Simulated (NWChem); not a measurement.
# CH2ClF (chlorofluoromethane) at PBE0/aug-cc-pVDZ

Aim: the vertical electron affinity of CH2ClF (chlorofluoromethane) at PBE0/aug-cc-pVDZ, from 2 runs. 

Program for the calculation: NWChem 7.3.0.

3 further runs of the same task are left out: 3 set aside as unsound or not needed.

**Measured values to compare with.**

NIST CCCBDB quotes, for the gas: dipole moment 1.82 D.

The runs below are set against these values where they give the same quantity.

### Step 1. The molecule

CH2ClF: 5 atoms, total charge 0, spin state singlet. As SMILES, `FCCl`. The coordinates come from a PBE0-D4/def2-TZVP relaxation.

Bond lengths: F1–C2 1.355 Å, C2–Cl3 1.766 Å, C2–H4 1.089 Å, C2–H5 1.089 Å. Angles: F1–C2–Cl3 110.5°, F1–C2–H4 109.3°, F1–C2–H5 109.3°, Cl3–C2–H4 107.8°, Cl3–C2–H5 107.8°, H4–C2–H5 112.3°.

### Step 2. Energy and gradient at PBE0/aug-cc-pVDZ

Contents of nw.nw:

```
start nw
title "CH2ClF"
memory 2200 mb

geometry units angstrom noautosym nocenter noautoz
 F       -0.970450       0.560520       0.766500
 C        0.083560       0.089320       0.058070
 Cl      -0.422970      -1.232890      -0.998060
 H        0.832130      -0.302600       0.745580
 H        0.477720       0.885670      -0.572080
end

basis spherical bse
 F library aug-cc-pVDZ
 C library aug-cc-pVDZ
 Cl library aug-cc-pVDZ
 H library aug-cc-pVDZ
end

dft
 xc pbe0
 grid fine
 convergence energy 1e-08
 maxiter 100
 mulliken
end

task dft gradient
```

Started as:

```console
$ nwchem nw.nw > nw.out
```

What it wrote:

```text
[...]
          Wavefunction type:  closed shell.
          No. of atoms     :     5
          No. of electrons :    34
[...]
          Charge           :     0
          Spin multiplicity:     1
[...]
          AO basis - number of functions:    91
[...]
              XC Information
              --------------
                         PBE0 Method XC Functional
                     Hartree-Fock (Exact) Exchange  0.250
          PerdewBurkeErnzerhof Exchange Functional  0.750
            Perdew 1991 LDA Correlation Functional  1.000 local
           PerdewBurkeErnz. Correlation Functional  1.000 non-local
[...]
 d= 0,ls=0.0,diis     1   -598.9970564407 -7.01D+02  1.25D-02  6.83D-01     2.2
[...]
 d= 0,ls=0.0,diis     8   -599.0739857642 -5.90D-09  2.48D-06  1.02D-07    13.0
         Total DFT energy =     -599.073985764243
      One electron energy =    -1029.007929314904
           Coulomb energy =      372.838943227431
    Exchange-Corr. energy =      -44.574896236446
 Nuclear repulsion energy =      101.669896559675
[...]
      Total Density - Mulliken Population Analysis
     ---------------------------------------------
    Atom       Charge   Shell Charges
 -----------   ------   -------------------------------------------------------
    1 F    9     9.37   2.01  0.89  1.04  0.09  3.32  1.91  0.08  0.00  0.02
    2 C    6     5.39   2.02  0.68  0.34  0.05  1.96  0.26 -0.02  0.14 -0.03
    3 Cl  17    17.11   2.00  2.05  0.93  1.01  0.03  6.00  3.08  1.89  0.06  0.03  0.02
    4 H    1     1.06   0.76  0.30  0.00  0.03 -0.03
    5 H    1     1.06   0.76  0.30  0.00  0.03 -0.03
[...]
  wavefunction    = closed shell
                         DFT ENERGY GRADIENTS
    atom               coordinates                        gradient
                 x          y          z           x          y          z
   1 F      -1.833885   1.059229   1.448475    0.006452  -0.002480  -0.003971
   2 C       0.157906   0.168790   0.109736   -0.004226   0.000718   0.001782
   3 Cl     -0.799297  -2.329824  -1.886060    0.001786   0.003481   0.002659
   4 H       1.572498  -0.571831   1.408942   -0.002782   0.001742  -0.003120
   5 H       0.902760   1.673674  -1.081074   -0.001230  -0.003462   0.002650
[...]
```

Wall time 26 s (1 thread of Intel Xeon 6975P-C (Granite Rapids), shared host); peak memory 0.12 GiB.

### Step 3. The doublet anion: the energy at UPBE0/aug-cc-pVDZ

Contents of input.nw:

```
START input
TITLE "CH2ClF"
memory stack 880 mb heap 220 mb global 1100 mb
charge -1

GEOMETRY units au noautosym nocenter noautoz
 F  -1.83388472  1.05922929  1.44847507
 C   0.15790551  0.16879034  0.10973640
 Cl -0.79929746 -2.32982444 -1.88606006
 H   1.57249780 -0.57183113  1.40894200
 H   0.90275996  1.67367374 -1.08107452
END

BASIS spherical bse
 * library aug-cc-pVDZ
END

DFT
 xc pbe0
 mult 2
 grid fine
 convergence energy 1e-08
 iterations 100
 mulliken
 print medium
END

TASK dft
```

Started as:

```console
$ nwchem input.nw > input.out
```

What it wrote:

```text
[...]
          Wavefunction type:  spin polarized.
          No. of atoms     :     5
          No. of electrons :    35
[...]
          Charge           :    -1
          Spin multiplicity:     2
[...]
          AO basis - number of functions:    91
[...]
              XC Information
              --------------
                         PBE0 Method XC Functional
                     Hartree-Fock (Exact) Exchange  0.250
          PerdewBurkeErnzerhof Exchange Functional  0.750
            Perdew 1991 LDA Correlation Functional  1.000 local
           PerdewBurkeErnz. Correlation Functional  1.000 non-local
[...]
 d= 0,ls=0.0,diis     1   -598.7629949388 -7.00D+02  6.63D-01  5.55D-01     2.6
[...]
 d= 0,ls=0.0,diis    14   -599.0537631098 -4.70D-10  5.31D-06  4.11D-12    28.3
[...]
         Total DFT energy =     -599.053763109833
      One electron energy =    -1033.626819801205
           Coulomb energy =      377.568608732452
    Exchange-Corr. energy =      -44.665441288380
 Nuclear repulsion energy =      101.669889247300
[...]
      Total Density - Mulliken Population Analysis
     ---------------------------------------------
    Atom       Charge   Shell Charges
 -----------   ------   -------------------------------------------------------
    1 F    9     9.48   2.01  0.89  1.04  0.18  3.32  1.91  0.09  0.00  0.02
    2 C    6     3.36   2.02  0.68  0.29 -1.81  1.95  0.23 -0.09  0.14 -0.05
    3 Cl  17    17.33   2.00  2.05  0.93  1.00  0.13  6.00  3.09  1.92  0.15  0.03  0.03
    4 H    1     2.42   0.76  0.48  1.22  0.03 -0.07
    5 H    1     2.42   0.76  0.48  1.22  0.03 -0.07
[...]
      <S2> =      0.7501 (Exact =     0.7500)
[...]
```

Wall time 29 s (1 thread of Intel Xeon 6975P-C (Granite Rapids), shared host); peak memory 0.12 GiB.

### Step 4. Summary of results

Level: PBE0/aug-cc-pVDZ.

| quantity | value |
| --- | --- |
| singlet CH2ClF: total energy | -599.07399 Eh |
| singlet CH2ClF: dipole moment | 1.83 D |
| singlet CH2ClF: HOMO energy | -8.89 eV |
| singlet CH2ClF: LUMO energy | -0.14 eV |
| singlet CH2ClF: HOMO–LUMO gap | 8.75 eV |
| singlet CH2ClF: largest force on an atom | 0.410 eV/Å |
| doublet anion: total energy | -599.05376 Eh |
| doublet anion: HOMO energy (highest over α and β) | 1.53 eV |
| doublet anion: LUMO energy (lowest over α and β) | 2.67 eV |
| doublet anion: ⟨S²⟩ | 0.750 |
| vertical electron affinity (to the doublet anion) | -0.550 eV |

What this shows: The anion lies 0.55 eV (12.7 kcal/mol) above the neutral: the electron isn't bound at this level, and such a value depends on the basis. The largest force (singlet CH2ClF) is 0.41 eV/Å: the shape isn't a stationary point for this species at this level. Mulliken charges (singlet CH2ClF) run from -0.37 on F1 to +0.61 on C2; in a basis this large or diffuse they mean little. At PBE0/aug-cc-pVDZ: Experiment gives 1.82 D for the dipole moment (NIST CCCBDB), so the computed value is within 0.01 D. The HOMO (doublet anion) lies at positive energy, 1.53 eV; only total energies tell whether the electron is bound.
